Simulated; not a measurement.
For crystalline benzene C6H6 (Pbca), LDA (PAW) gives:

```
Property                        Value
---------------------  --------------
volume per atom          8.50 Å³/atom
enthalpy of formation  -0.041 eV/atom
```

Q: What does r²SCAN+rVV10 (PAW) give for the same quantities?

A: 
- equilibrium volume per atom: 9.23 Å³/atom (goes up by 8.6 %)
- formation enthalpy: -0.022 eV/atom (moves by +0.019 eV/atom)

For comparison: equilibrium volume per atom 9.88 Å³/atom (measured, temperature not stated, no zero-point or thermal correction, from a published cell, pressure not stated; as tabulated in Pia et al. (2024), arXiv:2402.13059).

Changes are worked out from the printed values.

Unless a cell is named, each level is at its own relaxed cell. The formation enthalpies are static-lattice energies at 0 K against H₂ gas and graphite, with no zero-point or thermal term. For benzene these terms are large enough to change the sign: its measured formation enthalpy is positive.

Caveats: LDA has no dispersion term, unlike r²SCAN+rVV10, yet it tends to give short spacings of layers, chains or molecules (LDA). The program's density-functional and Hartree–Fock values are scalar-relativistic unless marked +SOC, with PAW data made under PBE.
